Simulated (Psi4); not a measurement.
**CH3N (SMILES C=N) at PBE0/cc-pVTZ**

Aim: the vertical ionisation energy of CH3N at PBE0/cc-pVTZ, from 2 runs. 

Program for the calculation: Psi4 1.11.

6 further runs of the same task are left out: 3 that didn't finish, 3 set aside as unsound or not needed.

**What was measured.**

NIST CCCBDB quotes, for the gas: dipole moment 2 D.

How close the calculation comes is told below.

## Step 1: The system as given

CH3N: 5 atoms, total charge 0, spin state singlet. As SMILES, `C=N`. Geometry: relaxed at PBE0-D4/def2-TZVP.

Bond lengths: C1–N2 1.261 Å, C1–H3 1.096 Å, C1–H4 1.092 Å, N2–H5 1.021 Å. Angles: C1–N2–H5 111.0°, N2–C1–H3 124.9°, N2–C1–H4 118.8°, H3–C1–H4 116.3°.

## Step 2: Energy and forces at PBE0/cc-pVTZ

Input file ch3n.py:

```python
import psi4

psi4.set_memory('1600 MB')
psi4.set_num_threads(1)
psi4.core.set_output_file('output.dat', False)

m = psi4.geometry("""
C     -0.037200    -0.386500     0.038000
N      0.623200     0.654300    -0.225900
H     -1.090200    -0.400600     0.342700
H      0.457500    -1.356900    -0.036200
H      0.046700     1.489800    -0.118600
symmetry c1
""")

psi4.set_options({
    'basis': 'cc-pVTZ',
    'puream': True,
    'e_convergence': 1e-09,
    'd_convergence': 1e-08,
    'scf_type': 'pk',
    'dft_radial_points': 99,
    'dft_spherical_points': 590,
})

E, wfn = psi4.gradient('pbe0', molecule=m, return_wfn=True)
psi4.oeprop(wfn, 'QUADRUPOLE', 'MAYER_INDICES', 'DIPOLE', title='PBE0')
print('gradient / Eh bohr^-1')
print(E.np.round(6))
print(f'energy = {wfn.energy():.10f} Eh')
for k, v in sorted(psi4.core.scalar_variables().items()):
    print(f'{k:45s} {v:18.10f}')
```

The run is started by

```sh
python ch3n.py
```

output.dat, cut to the lines that bear on the results:

```text
[...]
  Running in c1 symmetry.
[...]
  Nuclear repulsion =   33.051917185351492
[...]
  Multiplicity = 1
[...]
  Nalpha       = 8
  Nbeta        = 8
[...]
    Number of basis functions: 102
[...]
   @RKS iter   1:   -94.37323410461427   -3.38184e-01   6.08471e-03 ADIIS/DIIS
[...]
   @RKS iter  10:   -94.54751994200079   -9.53548e-12   3.72111e-09 DIIS
[...]
    Orbital Energies [Eh]
    ---------------------
    Doubly Occupied:
       1A    -14.381137     2A    -10.270673     3A     -0.934712
       4A     -0.640258     5A     -0.519075     6A     -0.444147
       7A     -0.350625     8A     -0.283732
[...]
  @RKS Final Energy:   -94.54751994200079
   => Energetics <=
    Nuclear Repulsion Energy =             33.0519171853514919
    One-Electron Energy =                -192.3406018455085018
    Two-Electron Energy =                  74.8326683960663814
    DFT Exchange-Correlation Energy =     -10.0915036779101630
    Empirical Dispersion Energy =           0.0000000000000000
    VV10 Nonlocal Energy =                  0.0000000000000000
    Total Energy =                        -94.5475199420007897
[...]
  -Total Gradient:
     Atom            X                  Y                   Z
    ------   -----------------  -----------------  -----------------
       1        0.000734690011    -0.000175400372    -0.000201375970
       2       -0.000531770474    -0.000672476913     0.000202722795
       3       -0.000414501324     0.000207599743     0.000105987384
       4        0.000189056349    -0.000194923926    -0.000040824272
       5        0.000021773885     0.000836848313    -0.000066409326
[...]
 Multipole Moments:
 ------------------------------------------------------------------------------------
     Multipole            Electronic (a.u.)      Nuclear  (a.u.)        Total (a.u.)
 ------------------------------------------------------------------------------------
 L = 1.  Multiply by 2.5417464519 to convert [e a0] to [Debye]
 Dipole X            :          0.5803110           -1.2954626           -0.7151516
 Dipole Y            :          0.5109536           -0.6646495           -0.1536959
 Dipole Z            :         -0.2034222            0.4205186            0.2170964
 Magnitude           :                                                    0.7630171
 L = 2.  Multiply by 1.3450342976 to convert [e a0^2] to [Debye ang]
 Quadrupole XX       :        -22.0825845           12.0247356          -10.0578489
 Quadrupole XY       :         -9.4160009            8.5651861           -0.8508148
[...]
```

On the terminal:

```text
gradient / Eh bohr^-1
[[ 7.35e-04 -1.75e-04 -2.01e-04]
 [-5.32e-04 -6.72e-04  2.03e-04]
 [-4.15e-04  2.08e-04  1.06e-04]
 [ 1.89e-04 -1.95e-04 -4.10e-05]
 [ 2.20e-05  8.37e-04 -6.60e-05]]
energy = -94.5475199420 Eh
CURRENT ENERGY                                    -94.5475199420
CURRENT REFERENCE ENERGY                          -94.5475199420
DD SOLVATION ENERGY                                 0.0000000000
DFT FUNCTIONAL TOTAL ENERGY                       -94.5475199420
DFT TOTAL ENERGY                                  -94.5475199420
DFT VV10 ENERGY                                     0.0000000000
DFT XC ENERGY                                     -10.0915036779
GRID ELECTRONS ALPHA                                8.0000000316
GRID ELECTRONS BETA                                 8.0000000316
GRID ELECTRONS TOTAL                               16.0000000633
NUCLEAR REPULSION ENERGY                           33.0519171854
ONE-ELECTRON ENERGY                              -192.3406018455
PCM POLARIZATION ENERGY                             0.0000000000
PE ENERGY                                           0.0000000000
SCF ITERATION ENERGY                              -94.5475199420
SCF ITERATIONS                                     10.0000000000
SCF TOTAL ENERGY                                  -94.5475199420
TWO-ELECTRON ENERGY                                74.8326683961
XC GRID RADIAL POINTS                              99.0000000000
XC GRID SPHERICAL POINTS                          590.0000000000
XC GRID TOTAL POINTS                           280304.0000000000
```

It took 59 s on 1 thread of AMD EPYC (Zen 3), shared host; peak memory 0.7 GiB.

## Step 3: The doublet cation: a single-point energy at UPBE0/cc-pVTZ

Input file ch3n.xyz:

```xyz
5
CH3N
C     -0.037200    -0.386500     0.038000
N      0.623200     0.654300    -0.225900
H     -1.090200    -0.400600     0.342700
H      0.457500    -1.356900    -0.036200
H      0.046700     1.489800    -0.118600
```

Input file ch3n.py:

```python
import psi4

psi4.set_memory('1600 MB')
psi4.set_num_threads(1)
psi4.set_output_file('ch3n.out', False)

with open('ch3n.xyz') as f:
    atoms = ''.join(f.readlines()[2:])
molecule = psi4.geometry('1 2\n' + atoms + 'symmetry c1')

psi4.set_options({
    'reference': 'uks',
    'puream': True,
    'e_convergence': 1e-09,
    'd_convergence': 1e-08,
    'scf_type': 'pk',
    'dft_radial_points': 99,
    'dft_spherical_points': 590,
    'maxiter': 100,
})

result, w = psi4.energy("pbe0/cc-pVTZ", return_wfn=True)
psi4.oeprop(w, "QUADRUPOLE", "MULLIKEN_CHARGES", "DIPOLE")
print(f'total energy {result:.8f} hartree = {result * 27.211386:.5f} eV')
```

The run is started by

```sh
python ch3n.py
```

ch3n.out, cut to the lines that bear on the results:

```text
[...]
  Running in c1 symmetry.
[...]
  Nuclear repulsion =   33.051917185351492
[...]
  Multiplicity = 2
[...]
  Nalpha       = 8
  Nbeta        = 7
[...]
    Number of basis functions: 102
[...]
   @UKS iter   1:   -94.11307059382486   -7.80203e-02   3.22209e-03 DIIS/ADIIS
[...]
   @UKS iter  13:   -94.16207478905427   -7.51754e-12   4.24888e-09 DIIS
[...]
   @S^2 Observed:                7.638041334E-01
[...]
  @UKS Final Energy:   -94.16207478905427
   => Energetics <=
    Nuclear Repulsion Energy =             33.0519171853514919
    One-Electron Energy =                -186.8204345211205180
    Two-Electron Energy =                  69.4361767769771063
    DFT Exchange-Correlation Energy =      -9.8297342302623658
    Empirical Dispersion Energy =           0.0000000000000000
    VV10 Nonlocal Energy =                  0.0000000000000000
    Total Energy =                        -94.1620747890542731
[...]
 Multipole Moments:
 ------------------------------------------------------------------------------------
     Multipole            Electronic (a.u.)      Nuclear  (a.u.)        Total (a.u.)
 ------------------------------------------------------------------------------------
 L = 1.  Multiply by 2.5417464519 to convert [e a0] to [Debye]
 Dipole X            :          0.6699224           -1.2954626           -0.6255402
 Dipole Y            :          0.5587037           -0.6646495           -0.1059459
 Dipole Z            :         -0.2326410            0.4205186            0.1878776
 Magnitude           :                                                    0.6616820
 L = 2.  Multiply by 1.3450342976 to convert [e a0^2] to [Debye ang]
 Quadrupole XX       :        -17.9235083           12.0247356           -5.8987727
 Quadrupole XY       :         -8.4648128            8.5651861            0.1003733
[...]
  Mulliken Charges: (a.u.)
   Center  Symbol    Alpha    Beta     Spin     Total
       1     C     2.90943  3.00501 -0.09558  0.08556
       2     N     3.85150  2.98340  0.86810  0.16510
       3     H     0.43526  0.32590  0.10936  0.23884
       4     H     0.41327  0.34953  0.06374  0.23720
       5     H     0.39054  0.33616  0.05438  0.27330
   Total alpha =  8.00000, Total beta =  7.00000, Total charge =  1.00000
```

The script printed:

```text
total energy -94.16207479 hartree = -2562.28056 eV
```

It took 73 s on 1 thread of AMD EPYC (Zen 3), shared host; peak memory 0.7 GiB.

## Step 4: What came out

Level: PBE0/cc-pVTZ.

```
                                          quantity         value
                        singlet CH3N: total energy  -94.54752 Eh
                       singlet CH3N: dipole moment        1.94 D
                         singlet CH3N: HOMO energy      -7.72 eV
                         singlet CH3N: LUMO energy      -0.33 eV
                       singlet CH3N: HOMO–LUMO gap       7.39 eV
            singlet CH3N: largest force on an atom    0.045 eV/Å
                      doublet cation: total energy  -94.16207 Eh
doublet cation: HOMO energy (highest over α and β)     -18.47 eV
 doublet cation: LUMO energy (lowest over α and β)     -13.16 eV
                              doublet cation: ⟨S²⟩         0.764
vertical ionisation energy (to the doublet cation)     10.488 eV
```

What this shows: Removing an electron at fixed nuclei costs 10.49 eV (1012 kJ/mol). −ε(HOMO) before ionisation, 7.72 eV, is 2.77 eV below this ionisation energy. At PBE0/cc-pVTZ: The measured dipole moment is 2.00 D (NIST CCCBDB); the computed value is 0.06 D (3 %) too low. Mulliken charges (doublet cation) run from +0.09 on C1 to +0.27 on H5.
